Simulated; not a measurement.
**AlH₄+ (singlet): correlated methods under varied settings at scale of all distances = 1.312**

What do other methods and options give for AlH₄+ (singlet) at this geometry, and how long do they take?

The runs use an electronic-structure code, Gaussian basis; the settings change from run to run.

17 further runs of the same task are left out: 6 for a known fault of the program, 10 that didn't finish, 1 set aside as unsound or not needed.

## Step 1: What is computed

The geometry derives from a PBE0/def2-TZVP stationary point (not a proven minimum). All distances are scaled together.

5 atoms, charge 1, spin multiplicity 1.

Atoms are counted from 1 here; the program's logs count them from 0.

No contacts short enough for the rule that draws bonds.

## Step 2: MRCISD+Q(2,4)/def2-mTZVP

Input file in.yaml:

```yaml
crystal:
  periodic: [false, false, false]
  atoms:
    - {symbol: Al, position_ang: [0.000000, 0.000000, -0.155629]}
    - {symbol: H, position_ang: [0.000000, -0.504847, 2.522229]}
    - {symbol: H, position_ang: [0.000000, 0.504850, 2.522229]}
    - {symbol: H, position_ang: [0.000000, 2.016458, -0.439220]}
    - {symbol: H, position_ang: [0.000000, -2.016459, -0.439218]}
basis:
  gaussian: {orbitals: def2-mTZVP}
total_charge: 1
correlation: {method: fic_mrcisd_q, electrons: outside_noble_gas, active_space: {window: {electrons: 2, orbitals: 4}}}
accuracy: high
```

Started as:

```sh
$ dft run in.yaml --threads 1 --pin off --events-out ev --progress --plain --max-ram 2393MiB
```

Output, cut to the lines that bear on the results:

```text
Functional definition: HF
  name "HF"
  cite "Fock, Z. Phys. 61, 126 (1930) doi:10.1007/BF01340294"
  parent pbe
[...]
652 factors; integrals over basis functions are off by at most 3.6e-9 eV
[...]
mean field -6633.88967495 eV, -243.7909489423 hartree, gradient 1.8e-8 eV, S^2 0.000000; 0 other end points of the search recorded, 0 dependent functions left out; unrestricted orbitals would lower it
reference -6633.88967495 eV, -243.7909489423 hartree; 8, 8 occupied and 26, 26 virtual orbitals, 652 factors
state -6634.75218475 eV, -243.8226455930 hartree
contracted CI cycle   1: correlation 0.00000000 eV, 0.0000000000 hartree, residual 7.64e0 eV
contracted CI cycle   2: correlation -1.73449427 eV, -0.0637414886 hartree, residual 2.88e0 eV
contracted CI cycle   3: correlation -1.92851192 eV, -0.0708715058 hartree, residual 1.12e0 eV
contracted CI cycle   4: correlation -1.96636088 eV, -0.0722624296 hartree, residual 6.08e-1 eV
contracted CI cycle   5: correlation -1.97650669 eV, -0.0726352810 hartree, residual 3.81e-1 eV
contracted CI cycle   6: correlation -1.97964418 eV, -0.0727505819 hartree, residual 1.86e-1 eV
contracted CI cycle   7: correlation -1.98021101 eV, -0.0727714123 hartree, residual 7.92e-2 eV
contracted CI cycle   8: correlation -1.98032295 eV, -0.0727755262 hartree, residual 3.23e-2 eV
contracted CI cycle   9: correlation -1.98033993 eV, -0.0727761500 hartree, residual 1.24e-2 eV
[...]
contracted CI cycle   3: correlation -1.95885792 eV, -0.0719867008 hartree, residual 9.33e-1 eV
contracted CI cycle   4: correlation -1.98610641 eV, -0.0729880644 hartree, residual 4.71e-1 eV
contracted CI cycle   5: correlation -1.99098315 eV, -0.0731672810 hartree, residual 1.72e-1 eV
contracted CI cycle   6: correlation -1.99166513 eV, -0.0731923435 hartree, residual 7.82e-2 eV
contracted CI cycle   7: correlation -1.99178333 eV, -0.0731966871 hartree, residual 2.98e-2 eV
contracted CI cycle   8: correlation -1.99180615 eV, -0.0731975258 hartree, residual 1.29e-2 eV
contracted CI cycle   9: correlation -1.99180958 eV, -0.0731976518 hartree, residual 4.06e-3 eV
contracted CI cycle  10: correlation -1.99180997 eV, -0.0731976663 hartree, residual 1.49e-3 eV
contracted CI cycle  11: correlation -1.99181002 eV, -0.0731976681 hartree, residual 6.60e-4 eV
contracted CI cycle  12: correlation -1.99181003 eV, -0.0731976684 hartree, residual 2.21e-4 eV
contracted CI cycle  13: correlation -1.99181003 eV, -0.0731976685 hartree, residual 8.00e-5 eV
contracted CI cycle  14: correlation -1.99181003 eV, -0.0731976685 hartree, residual 3.16e-5 eV
contracted CI cycle  15: correlation -1.99181003 eV, -0.0731976685 hartree, residual 1.27e-5 eV
contracted CI cycle  16: correlation -1.99181003 eV, -0.0731976685 hartree, residual 4.76e-6 eV
contracted CI cycle  17: correlation -1.99181003 eV, -0.0731976685 hartree, residual 1.69e-6 eV
state -6634.75053852 eV, -243.8225850953 hartree; corrected -6636.92028935 eV, -243.9023219673 hartree
state -6634.75218475 eV, -243.8226455930 hartree; corrected -6636.96046962 eV, -243.9037985652 hartree
[...]
Total energy: -6636.96046962 eV, -243.9037985652 hartree
```

Run time: 2.9 s. Hardware: 1 thread of Arm Neoverse V2, shared host.

From the report: 8 determinants; active occupations 1.94, 0.05, 0.00, 0.00.

## Step 3: CISD/def2-TZVP

Changes to in.yaml since step 2:

```diff
@@ -9,5 +9,4 @@
 basis:
-  gaussian: {orbitals: def2-mTZVP}
+  gaussian: {orbitals: def2-TZVP}
 total_charge: 1
-correlation: {method: fic_mrcisd_q, electrons: outside_noble_gas, active_space: {window: {electrons: 2, orbitals: 4}}}
-accuracy: high
+correlation: {active_space: {ras: {orbitals: [3, 0, 53], electrons: 6, max_holes: 2, max_particles: 2}, fixed_orbitals: true}}
```

Launched as before.

Output:

```text
Functional definition: HF
  name "HF"
  cite "Fock, Z. Phys. 61, 126 (1930) doi:10.1007/BF01340294"
  parent pbe
  exchange = exact_x
  correlation = 0
428 factors; integrals over basis functions are off by at most 1.5e-3 eV
mean field evaluation 1: about -6633.8696 eV, gradient 7.3e0 eV
mean field evaluation 2: about -6633.8653 eV, gradient 7.3e0 eV
mean field evaluation 4: about -6634.3510 eV, gradient 5.2e-1 eV
mean field evaluation 8: about -6634.3511 eV, gradient 3.4e-4 eV
mean field -6634.35114515 eV, -243.8079076594 hartree, gradient 3.5e-6 eV, S^2 0.000000; 0 other end points of the search recorded, 0 dependent functions left out
reference -6634.35114515 eV, -243.8079076594 hartree; 8, 8 occupied and 53, 53 virtual orbitals, 428 factors
state -6637.63244616 eV, -243.9284932474 hartree
Total energy: -6637.63244616 eV, -243.9284932474 hartree
```

Run time: 0.93 s. Hardware: 1 thread of Arm Neoverse V2, shared host.

From the report: 10,080 determinants.

## Step 4: MP2 on UHF/cc-pVDZ

Changes to in.yaml since step 3:

```diff
@@ -9,4 +9,7 @@
 basis:
-  gaussian: {orbitals: def2-TZVP}
+  gaussian: {orbitals: cc-pVDZ}
 total_charge: 1
-correlation: {active_space: {ras: {orbitals: [3, 0, 53], electrons: 6, max_holes: 2, max_particles: 2}, fixed_orbitals: true}}
+magnetization: {spin_polarized: true, initial_magnetization: 0}
+correlation: {method: mp2, electrons: valence}
+scf: {lower_state_search: full}
+output: {forces: true}
```

Same command.

Output, cut to the lines that bear on the results:

```text
Functional definition: HF
  name "HF"
  cite "Fock, Z. Phys. 61, 126 (1930) doi:10.1007/BF01340294"
  parent pbe
[...]
353 factors; integrals over basis functions are off by at most 1.4e-3 eV
[...]
mean field -6634.33978545 eV, -243.8074901984 hartree, gradient 2.1e-6 eV, S^2 0.473316; 4 other end points of the search recorded, 0 dependent functions left out
5 core orbitals not correlated: weight in the atoms' cores, before any rotation towards them, 1.000 or more for the frozen orbitals, at most 0.000 for the correlated occupied ones
reference -6634.33978545 eV, -243.8074901984 hartree; 3, 3 occupied and 30, 30 virtual orbitals, 353 factors
second order -1.93339126 eV of doubles, -0.00000000 eV of singles
[...]
Total energy: -6636.27317671 eV, -243.8785410166 hartree
Atom 0 at     0.000000     0.000000    -0.155629 Å, force    -0.000000     0.000000    -0.753518 eV/Å
Atom 1 at     0.000000    -0.504847     2.522229 Å, force    -0.000000     4.333253    -0.192875 eV/Å
Atom 2 at     0.000000     0.504850     2.522229 Å, force     0.000000    -4.333253    -0.192875 eV/Å
Atom 3 at     0.000000     2.016458    -0.439220 Å, force     0.000000    -3.506261     0.569633 eV/Å
Atom 4 at     0.000000    -2.016459    -0.439218 Å, force    -0.000000     3.506261     0.569633 eV/Å
Dipole moment:     0.000000    -0.000000     0.032237 e Å
```

Wall time 0.39 s (1 thread of Arm Neoverse V2, shared host).

From the report: ⟨S²⟩ of the determinant 0.473 (pure singlet: 0.00).

## Step 5: CCSDT(Q)/B/cc-pVDZ

Changes to in.yaml since step 4:

```diff
@@ -11,5 +11,6 @@
 total_charge: 1
-magnetization: {spin_polarized: true, initial_magnetization: 0}
-correlation: {method: mp2, electrons: valence}
-scf: {lower_state_search: full}
+magnetization: {spin_polarized: false}
+hamiltonian: {xc: {name: PBE}}
+correlation: {method: ccsdt_q_b, electrons: outside_noble_gas, diis_vectors: 4}
+scf: {lower_state_search: off}
 output: {forces: true}
```

Same command.

Output, cut to the lines that bear on the results:

```text
Functional definition: PBE
  name "PBE"
  cite "Perdew, Burke & Ernzerhof, Phys. Rev. Lett. 77, 3865 (1996) doi:10.1103/PhysRevLett.77.3865"
  parent pbe
[...]
692 factors; integrals over basis functions are off by at most 1.4e-7 eV
[...]
mean field -6646.06018819 eV, -244.2382070547 hartree, gradient 3.4e-6 eV, S^2 0.000000; 0 other end points of the search recorded, 0 dependent functions left out
5 core orbitals not correlated: weight in the atoms' cores, before any rotation towards them, 1.000 or more for the frozen orbitals, at most 0.000 for the correlated occupied ones
reference -6633.78952182 eV, -243.7872683827 hartree; 3, 3 occupied and 30, 30 virtual orbitals, 692 factors
second order -2.60622291 eV of doubles, -0.24596977 eV of singles
cycle   1  -3.36799227 eV  change   -5.2e-1 eV  update   8.0e-2
[...]
cycle  16  -3.79156722 eV  change   -1.7e-7 eV  update   5.3e-7
perturbative correction -0.00167412 eV, -0.0000615229 hartree
[...]
Total energy: -6637.58276316 eV, -243.9266674311 hartree
Atom 0 at     0.000000     0.000000    -0.155629 Å, force    -0.000000    -0.000000    -0.568552 eV/Å
Atom 1 at     0.000000    -0.504847     2.522229 Å, force    -0.000000     4.038425    -0.139983 eV/Å
Atom 2 at     0.000000     0.504850     2.522229 Å, force     0.000000    -4.038425    -0.139983 eV/Å
Atom 3 at     0.000000     2.016458    -0.439220 Å, force    -0.000000    -2.521742     0.424259 eV/Å
Atom 4 at     0.000000    -2.016459    -0.439218 Å, force     0.000000     2.521742     0.424259 eV/Å
Dipole moment:    -0.000000     0.000000    -0.004852 e Å
Checks for a lower state left out: starts, cluster_reference, orbital_swaps, neighbouring_geometries, increment
```

Wall time 10 s (1 thread of Arm Neoverse V2, shared host); peak memory 0.3 GiB.

From the report: correlation -3.7932 eV; T1 0.027; largest double amplitude 0.22. The orbitals are Kohn-Sham ones, so correlation energy and T1 don't compare with those on Hartree-Fock orbitals.

## Step 6: CCSDT(Q)/6-31G

Changes to in.yaml since step 5:

```diff
@@ -9,8 +9,8 @@
 basis:
-  gaussian: {orbitals: cc-pVDZ}
+  gaussian: {orbitals: 6-31G}
 total_charge: 1
-magnetization: {spin_polarized: false}
-hamiltonian: {xc: {name: PBE}}
-correlation: {method: ccsdt_q_b, electrons: outside_noble_gas, diis_vectors: 4}
-scf: {lower_state_search: off}
+magnetization: {spin_polarized: true, initial_magnetization: 0}
+hamiltonian: {xc: {name: B3LYP}}
+correlation: {method: ccsdt_q, electrons: all}
+scf: {omitted_lower_state_checks: [cluster_reference]}
 output: {forces: true}
```

Same command.

Output, cut to the lines that bear on the results:

```text
Functional definition: B3LYP
  name "B3LYP"
  cite "Stephens, Devlin, Chabalowski & Frisch, J. Phys. Chem. 98, 11623 (1994) doi:10.1021/j100096a001"
  cite "Becke, Phys. Rev. A 38, 3098 (1988) doi:10.1103/PhysRevA.38.3098"
  cite "Lee, Yang & Parr, Phys. Rev. B 37, 785 (1988) doi:10.1103/PhysRevB.37.785"
  cite "Vosko, Wilk & Nusair, Can. J. Phys. 58, 1200 (1980) doi:10.1139/p80-159"
[...]
455 factors; integrals over basis functions are off by at most 1.8e-7 eV
[...]
mean field -6649.98771510 eV, -244.3825410065 hartree, gradient 5.0e-7 eV, S^2 0.000000; 2 other end points of the search recorded, 0 dependent functions left out
reference -6632.96155688 eV, -243.7568412324 hartree; 8, 8 occupied and 13, 13 virtual orbitals, 455 factors
second order -1.94457715 eV of doubles, -0.19856457 eV of singles
cycle   1  -2.65128541 eV  change   -5.1e-1 eV  update   8.8e-2
[...]
cycle  15  -3.14918116 eV  change    1.2e-7 eV  update   1.5e-7
perturbative correction -0.00097346 eV, -0.0000357739 hartree
[...]
Total energy: -6636.11171150 eV, -243.8726072794 hartree
Atom 0 at     0.000000     0.000000    -0.155629 Å, force     0.000000     0.000000    -0.790811 eV/Å
Atom 1 at     0.000000    -0.504847     2.522229 Å, force     0.000000     3.904889     0.021995 eV/Å
Atom 2 at     0.000000     0.504850     2.522229 Å, force     0.000000    -3.904889     0.021995 eV/Å
Atom 3 at     0.000000     2.016458    -0.439220 Å, force    -0.000000    -2.089047     0.373410 eV/Å
Atom 4 at     0.000000    -2.016459    -0.439218 Å, force    -0.000000     2.089047     0.373410 eV/Å
Dipole moment:    -0.000000     0.000000    -0.092602 e Å
Checks for a lower state left out: cluster_reference
```

Wall time 54 s (1 thread of Arm Neoverse V2, shared host); peak memory 0.94 GiB.

From the report: ⟨S²⟩ of the determinant 0.000 (pure singlet: 0.00); correlation -3.1502 eV; T1 0.012; largest double amplitude 0.24. The orbitals are Kohn-Sham ones, so correlation energy and T1 don't compare with those on Hartree-Fock orbitals.

## Step 7: The runs in one table

Where basis and cores are those of an earlier FCI/cc-pVDZ run (-6637.6439 eV), and the state is the same kind, the miss against it is given.

```csv
level,correlated,functions,energy (eV),from FCI (meV),time
"MRCISD+Q(2,4)/def2-mTZVP",outside noble gas,34,-6636.9605,,2.9 s
CISD/def2-TZVP,outside noble gas,61,-6637.6324,,0.93 s
MP2 on UHF/cc-pVDZ,valence,38,-6636.2732,1370.7,0.39 s
CCSDT(Q)/B/cc-pVDZ (on PBE orbitals),outside noble gas,38,-6637.5828,61.1,10 s
CCSDT(Q)/6-31G (on B3LYP orbitals),all,21,-6636.1117,,54 s
```

## Step 8: Summary of results

| quantity | value |
| --- | --- |
| runs | 5 |
| quickest | MP2 on UHF/cc-pVDZ, 0.39 s |
| slowest | CCSDT(Q)/6-31G (on B3LYP orbitals), 54 s |

**Reading.** Total energies in different bases, with other cores or another treatment of relativity can't be set against each other. CCSDT(Q)/6-31G (on B3LYP orbitals) took 139 times as long as MP2 on UHF/cc-pVDZ; the jobs differ in more than the method. Among the correlated runs with a miss given, it spans +61 to +1371 meV. Cores frozen from Kohn-Sham orbitals shift the total energy.
